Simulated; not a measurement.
**SiH₂ (triplet): correlated methods under varied settings at distance H1–H2 along a hydrogen transfer = 0.745 Å**

Aim: run SiH₂ (triplet) at one geometry under a spread of methods and options, and see what each costs and gives.

Computed with an electronic-structure code, Gaussian basis. Level: the settings change from run to run.

8 further runs of the same task are left out: 7 that didn't finish, 1 set aside as unsound or not needed.

### 1 The system

The geometry derives from fragments relaxed apart (PBE0/def2-TZVP) and kept rigid, so it is no stationary point. A hydrogen atom is moved between rigid fragments.

3 atoms, charge 0, spin multiplicity 3.

Atoms are counted from 1 here; the program's logs count them from 0.

Bond lengths: H1–H2 0.745 Å.

### 2 HF/6-31G*

The input, in.yaml:

```yaml
crystal:
  periodic: [false, false, false]
  atoms:
    - {symbol: H, position_ang: [0.000000, 0.000000, -1.084000]}
    - {symbol: H, position_ang: [0.000000, 0.000000, -0.339000]}
    - {symbol: Si, position_ang: [0.000000, 0.000000, 1.423000]}
basis:
  gaussian: {orbitals: "6-31G*"}
magnetization: {spin_polarized: false, initial_magnetization: 2}
hamiltonian: {xc: hf}
output: {forces: true, orbitals: {seedname: orbitals}}
```

Launch:

```bash
$ dft run in.yaml --threads 1 --pin off --events-out ev --progress --plain --max-ram 2393MiB
```

What it wrote:

```text
Functional definition: HF
  name "HF"
  cite "Fock, Z. Phys. 61, 126 (1930) doi:10.1007/BF01340294"
  parent pbe
  exchange = exact_x
  correlation = 0
229 factors; integrals over basis functions are off by at most 9.8e-4 eV
mean field evaluation 1: about -7889.0558 eV, gradient 7.9e0 eV
mean field evaluation 2: about -7889.0552 eV, gradient 7.9e0 eV
mean field evaluation 4: about -7889.5195 eV, gradient 3.6e-1 eV
mean field evaluation 8: about -7889.5202 eV, gradient 1.2e-4 eV
mean field evaluation 16: about -7889.4012 eV, gradient 7.3e-1 eV
mean field evaluation 32: about -7888.7092 eV, gradient 5.6e-1 eV
mean field -7889.52021209 eV, -289.9345200853 hartree, gradient 2.2e-5 eV, S^2 2.000000; 3 other end points of the search recorded, 0 dependent functions left out
the calculation of the forces begins
reference -7889.52021209 eV, -289.9345200853 hartree; 9, 7 occupied and 14, 16 virtual orbitals, 229 factors
Total energy: -7889.52021209 eV, -289.9345200853 hartree
Atom 0 at     0.000000     0.000000    -1.084000 Å, force    -0.000000     0.000000     0.320799 eV/Å
Atom 1 at     0.000000     0.000000    -0.339000 Å, force    -0.000000     0.000000    -2.032113 eV/Å
Atom 2 at     0.000000     0.000000     1.423000 Å, force     0.000000    -0.000000     1.711314 eV/Å
Dipole moment:    -0.000000    -0.000000    -0.295010 e Å
```

It took 0.15 s on 1 thread of Arm Neoverse V2, shared host.

### 3 HF/cc-pVDZ

Changes to in.yaml since step 2:

```diff
@@ -7,3 +7,3 @@
 basis:
-  gaussian: {orbitals: "6-31G*"}
+  gaussian: {orbitals: cc-pVDZ}
 magnetization: {spin_polarized: false, initial_magnetization: 2}
```

The command is unchanged.

What it wrote (excerpt; [...] marks lines left out):

```text
Functional definition: HF
  name "HF"
  cite "Fock, Z. Phys. 61, 126 (1930) doi:10.1007/BF01340294"
  parent pbe
[...]
271 factors; integrals over basis functions are off by at most 1.1e-3 eV
[...]
mean field -7890.03450734 eV, -289.9534200872 hartree, gradient 4.7e-5 eV, S^2 2.000000; 3 other end points of the search recorded, 0 dependent functions left out
[...]
reference -7890.03450734 eV, -289.9534200872 hartree; 9, 7 occupied and 19, 21 virtual orbitals, 271 factors
Total energy: -7890.03450734 eV, -289.9534200872 hartree
Atom 0 at     0.000000     0.000000    -1.084000 Å, force     0.000000    -0.000000    -0.277070 eV/Å
Atom 1 at     0.000000     0.000000    -0.339000 Å, force    -0.000000    -0.000000    -1.380329 eV/Å
Atom 2 at     0.000000     0.000000     1.423000 Å, force    -0.000000     0.000000     1.657399 eV/Å
Dipole moment:     0.000000     0.000000    -0.259914 e Å
```

It took 0.18 s on 1 thread of Arm Neoverse V2, shared host.

### 4 CASSCF(6,7)/cc-pVDZ

Changes to in.yaml since step 3:

```diff
@@ -9,3 +9,2 @@
 magnetization: {spin_polarized: false, initial_magnetization: 2}
-hamiltonian: {xc: hf}
-output: {forces: true, orbitals: {seedname: orbitals}}
+correlation: {active_space: {window: {electrons: 6, orbitals: 7}, states: [{multiplicity: 3, weights: [1, 1, 1]}]}}
```

Same command.

What it wrote:

```text
Functional definition: HF
  name "HF"
  cite "Fock, Z. Phys. 61, 126 (1930) doi:10.1007/BF01340294"
  parent pbe
  exchange = exact_x
  correlation = 0
478 factors; integrals over basis functions are off by at most 1.6e-7 eV
mean field evaluation 1: about -7889.5779 eV, gradient 7.7e0 eV
mean field evaluation 2: about -7889.5781 eV, gradient 7.7e0 eV
mean field evaluation 4: about -7890.0338 eV, gradient 3.3e-1 eV
mean field evaluation 8: about -7890.0345 eV, gradient 4.9e-5 eV
mean field evaluation 16: about -7889.1819 eV, gradient 1.3e-6 eV
mean field evaluation 32: about -7889.1819 eV, gradient 9.7e-4 eV
mean field -7890.03451136 eV, -289.9534202350 hartree, gradient 2.5e-6 eV, S^2 2.000000; 7 other end points of the search recorded, 0 dependent functions left out
reference -7890.03451136 eV, -289.9534202350 hartree; 9, 7 occupied and 19, 21 virtual orbitals, 478 factors
state -7891.06794493 eV, -289.9913982181 hartree
state -7890.27508668 eV, -289.9622612151 hartree
state -7890.27508668 eV, -289.9622612151 hartree
Total energy: -7890.53937277 eV, -289.9719735494 hartree
```

It took 1.1 s on 1 thread of Arm Neoverse V2, shared host.

From the report: 1,225 determinants; active occupations (of the averaged states) 1.98, 1.95, 0.68, 0.68, 0.68, 0.03, 0.01.

### 5 CASCI(4,8)/cc-pVDZ

The input, in.yaml:

```yaml
crystal:
  periodic: [false, false, false]
  atoms:
    - {symbol: H, position_ang: [0.000000, 0.000000, -1.084000]}
    - {symbol: H, position_ang: [0.000000, 0.000000, -0.339000]}
    - {symbol: Si, position_ang: [0.000000, 0.000000, 1.423000]}
basis:
  gaussian: {orbitals: cc-pVDZ, point_charges: [{charge: -0.50, position_ang: [3.288, 0.094, -0.127]}]}
magnetization: {spin_polarized: false, initial_magnetization: 2}
correlation: {active_space: {window: {electrons: 4, orbitals: 8}, fixed_orbitals: true, states: [{multiplicity: 3, weights: [1, 0.5]}]}}
```

Launched as before.

What it wrote:

```text
Functional definition: HF
  name "HF"
  cite "Fock, Z. Phys. 61, 126 (1930) doi:10.1007/BF01340294"
  parent pbe
  exchange = exact_x
  correlation = 0
478 factors; integrals over basis functions are off by at most 1.6e-7 eV
mean field evaluation 1: about -7889.5868 eV, gradient 7.9e0 eV
mean field evaluation 2: about -7889.5870 eV, gradient 7.9e0 eV
mean field evaluation 4: about -7890.0554 eV, gradient 3.5e-1 eV
mean field evaluation 8: about -7890.0563 eV, gradient 1.6e-3 eV
mean field evaluation 16: about -7890.0536 eV, gradient 2.2e-1 eV
mean field evaluation 32: about -7889.1881 eV, gradient 2.6e-6 eV
mean field -7890.05630550 eV, -289.9542211549 hartree, gradient 2.6e-6 eV, S^2 2.000000; 10 other end points of the search recorded, 0 dependent functions left out
reference -7890.05630550 eV, -289.9542211549 hartree; 9, 7 occupied and 19, 21 virtual orbitals, 478 factors
state -7890.54877241 eV, -289.9723189799 hartree
state -7889.60621618 eV, -289.9376806773 hartree
Total energy: -7890.23458700 eV, -289.9607728790 hartree
```

Run time: 0.3 s. Hardware: 1 thread of Arm Neoverse V2, shared host.

From the report: 784 determinants; active occupations (of the averaged states) 1.96, 1.00, 0.67, 0.35, 0.01, 0.00, 0.00, 0.00.

### 6 HF/def2-SVPD

The input, in.yaml:

```yaml
crystal:
  periodic: [false, false, false]
  atoms:
    - {symbol: H, position_ang: [0.000000, 0.000000, -1.084000]}
    - {symbol: H, position_ang: [0.000000, 0.000000, -0.339000]}
    - {symbol: Si, position_ang: [0.000000, 0.000000, 1.423000]}
basis:
  gaussian: {orbitals: def2-SVPD, fitting: {mean_field: def2-universal-jkfit}}
magnetization: {spin_polarized: false, initial_magnetization: 2}
hamiltonian: {xc: hf}
output: {forces: true, orbitals: {seedname: orbitals}}
```

Launched as before.

What it wrote (excerpt; [...] marks lines left out):

```text
Functional definition: HF
  name "HF"
  cite "Fock, Z. Phys. 61, 126 (1930) doi:10.1007/BF01340294"
  parent pbe
[...]
164 factors; integrals over basis functions are off by at most 2.5e-1 eV
[...]
mean field -7887.44028228 eV, -289.8580840746 hartree, gradient 2.3e-5 eV, S^2 2.000000; 3 other end points of the search recorded, 0 dependent functions left out
[...]
reference -7887.44028228 eV, -289.8580840746 hartree; 9, 7 occupied and 31, 33 virtual orbitals, 164 factors
Total energy: -7887.44028228 eV, -289.8580840746 hartree
Atom 0 at     0.000000     0.000000    -1.084000 Å, force     0.000000     0.000000    -0.251568 eV/Å
Atom 1 at     0.000000     0.000000    -0.339000 Å, force    -0.000000    -0.000000    -1.328352 eV/Å
Atom 2 at     0.000000     0.000000     1.423000 Å, force    -0.000000    -0.000000     1.579920 eV/Å
Dipole moment:    -0.000000     0.000000    -0.226489 e Å
```

Wall time 0.15 s (1 thread of Arm Neoverse V2, shared host).

### 7 CISD/def2-SVP

The input, in.yaml:

```yaml
crystal:
  periodic: [false, false, false]
  atoms:
    - {symbol: H, position_ang: [0.000000, 0.000000, -1.084000]}
    - {symbol: H, position_ang: [0.000000, 0.000000, -0.339000]}
    - {symbol: Si, position_ang: [0.000000, 0.000000, 1.423000]}
basis:
  gaussian: {orbitals: def2-SVP, point_charges: [{charge: -0.50, position_ang: [3.796, 0.395, 0.931]}]}
magnetization: {spin_polarized: false, initial_magnetization: 2}
correlation: {active_space: {ras: {orbitals: [7, 2, 19], electrons: 16, max_holes: 2, max_particles: 2}, fixed_orbitals: true}}
```

The command is unchanged.

What it wrote:

```text
Functional definition: HF
  name "HF"
  cite "Fock, Z. Phys. 61, 126 (1930) doi:10.1007/BF01340294"
  parent pbe
  exchange = exact_x
  correlation = 0
270 factors; integrals over basis functions are off by at most 1.3e-3 eV
mean field evaluation 1: about -7886.9364 eV, gradient 7.7e0 eV
mean field evaluation 2: about -7886.9363 eV, gradient 7.7e0 eV
mean field evaluation 4: about -7887.3675 eV, gradient 3.4e-1 eV
mean field evaluation 8: about -7887.3687 eV, gradient 1.1e-6 eV
mean field evaluation 16: about -7886.9375 eV, gradient 2.1e0 eV
mean field evaluation 32: about -7886.5712 eV, gradient 1.6e-1 eV
mean field -7887.36870605 eV, -289.8554536968 hartree, gradient 1.4e-6 eV, S^2 2.000000; 10 other end points of the search recorded, 0 dependent functions left out
reference -7887.36870605 eV, -289.8554536968 hartree; 9, 7 occupied and 19, 21 virtual orbitals, 270 factors
state -7890.33930591 eV, -289.9646212280 hartree
Total energy: -7890.33930591 eV, -289.9646212280 hartree
```

Run time: 1.8 s. Hardware: 1 thread of Arm Neoverse V2, shared host.

From the report: 153,468 determinants.

### 8 CISD/aug-cc-pVDZ

The input, in.yaml:

```yaml
crystal:
  periodic: [false, false, false]
  atoms:
    - {symbol: H, position_ang: [0.000000, 0.000000, -1.084000]}
    - {symbol: H, position_ang: [0.000000, 0.000000, -0.339000]}
    - {symbol: Si, position_ang: [0.000000, 0.000000, 1.423000]}
basis:
  gaussian: {orbitals: aug-cc-pVDZ}
magnetization: {spin_polarized: false, initial_magnetization: 2}
correlation: {active_space: {ras: {orbitals: [2, 2, 36], electrons: 6, max_holes: 2, max_particles: 2}, fixed_orbitals: true}}
accuracy: high
```

The command is unchanged.

What it wrote:

```text
Functional definition: HF
  name "HF"
  cite "Fock, Z. Phys. 61, 126 (1930) doi:10.1007/BF01340294"
  parent pbe
  exchange = exact_x
  correlation = 0
746 factors; integrals over basis functions are off by at most 3.1e-9 eV
mean field evaluation 1: about -7889.4423 eV, gradient 7.4e0 eV
mean field evaluation 2: about -7889.4426 eV, gradient 7.4e0 eV
mean field evaluation 4: about -7890.0627 eV, gradient 4.9e-1 eV
mean field evaluation 8: about -7890.0655 eV, gradient 9.9e-5 eV
mean field evaluation 16: about -7889.2022 eV, gradient 1.3e0 eV
mean field evaluation 32: about -7889.2203 eV, gradient 2.1e-8 eV
mean field evaluation 64: about -7889.2206 eV, gradient 8.2e-3 eV
mean field -7890.06546704 eV, -289.9545578352 hartree, gradient 1.0e-8 eV, S^2 2.000000; 8 other end points of the search recorded, 0 dependent functions left out
reference -7890.06546704 eV, -289.9545578352 hartree; 9, 7 occupied and 36, 38 virtual orbitals, 746 factors
state -7893.04292108 eV, -290.0639772532 hartree
Total energy: -7893.04292108 eV, -290.0639772532 hartree
```

Run time: 1.5 s. Hardware: 1 thread of Arm Neoverse V2, shared host.

From the report: 13,546 determinants.

### 9 CCSD(T) on UHF/aug-cc-pVDZ

The input, in.yaml:

```yaml
crystal:
  periodic: [false, false, false]
  atoms:
    - {symbol: H, position_ang: [0.000000, 0.000000, -1.084000]}
    - {symbol: H, position_ang: [0.000000, 0.000000, -0.339000]}
    - {symbol: Si, position_ang: [0.000000, 0.000000, 1.423000]}
basis:
  gaussian: {orbitals: aug-cc-pVDZ}
magnetization: {spin_polarized: true, initial_magnetization: 2}
correlation: {method: ccsd_t, electrons: all}
scf: {lower_state_search: full}
output: {forces: true}
```

Same command.

What it wrote (excerpt; [...] marks lines left out):

```text
Functional definition: HF
  name "HF"
  cite "Fock, Z. Phys. 61, 126 (1930) doi:10.1007/BF01340294"
  parent pbe
[...]
446 factors; integrals over basis functions are off by at most 8.8e-4 eV
[...]
mean field -7890.19061852 eV, -289.9591570674 hartree, gradient 2.1e-6 eV, S^2 2.025461; 10 other end points of the search recorded, 0 dependent functions left out
determinant -7890.19061852 eV, -289.9591570674 hartree, with singles and doubles -7893.34377044 eV, -290.0750332631 hartree
determinant -7889.37572223 eV, -289.9292101810 hartree, with singles and doubles -7892.58029176 eV, -290.0469759390 hartree
reference -7890.19061852 eV, -289.9591570674 hartree; 9, 7 occupied and 36, 38 virtual orbitals, 446 factors
second order -2.39881910 eV of doubles, -0.00000000 eV of singles
cycle   1  -3.12696441 eV  change   -1.3e-1 eV  update   1.5e-2
[...]
cycle  12  -3.13153358 eV  change   -3.4e-8 eV  update   2.2e-7
perturbative correction -0.07086208 eV, -0.0026041333 hartree
[...]
Total energy: -7893.39301418 eV, -290.0768429372 hartree
Atom 0 at     0.000000     0.000000    -1.084000 Å, force     0.000000    -0.000000    -1.010269 eV/Å
Atom 1 at     0.000000     0.000000    -0.339000 Å, force    -0.000000    -0.000000    -0.195811 eV/Å
Atom 2 at     0.000000     0.000000     1.423000 Å, force     0.000000     0.000000     1.206080 eV/Å
Dipole moment:     0.000000     0.000000    -0.208928 e Å
```

Wall time 7.5 s (1 thread of Arm Neoverse V2, shared host).

From the report: ⟨S²⟩ of the determinant 2.025 (pure triplet: 2.00); correlation -3.2024 eV; T1 0.012; largest double amplitude 0.05.

### 10 All runs side by side

Where basis and cores are those of an earlier FCI/cc-pVDZ run (-7893.0516 eV), and the state is the same kind, the miss against it is given.

```csv
level,correlated,functions,energy (eV),from FCI (meV),time
HF/6-31G*,,23,-7889.5202,,0.15 s
HF/cc-pVDZ,,28,-7890.0345,3017.1,0.18 s
"CASSCF(6,7)/cc-pVDZ (mean of several states)",,28,-7890.5394,,1.1 s
"CASCI(4,8)/cc-pVDZ (mean of several states, beside a point charge)",,28,-7890.2346,,0.3 s
HF/def2-SVPD,,40,-7887.4403,,0.15 s
CISD/def2-SVP (beside a point charge),all,28,-7890.3393,,1.8 s
CISD/aug-cc-pVDZ,outside noble gas,45,-7893.0429,,1.5 s
CCSD(T) on UHF/aug-cc-pVDZ,all,45,-7893.3930,,7.5 s
```

### 11 Outcome

| quantity | value |
| --- | --- |
| runs | 8 |
| quickest | HF/6-31G*, 0.15 s |
| slowest | CCSD(T) on UHF/aug-cc-pVDZ, 7.5 s |

Total energies in different bases, with other cores or another treatment of relativity can't be set against each other. CCSD(T) on UHF/aug-cc-pVDZ took 50 times as long as HF/6-31G*; the jobs differ in more than the method. Hartree-Fock, CASSCF and CASCI lack dynamic correlation by design.
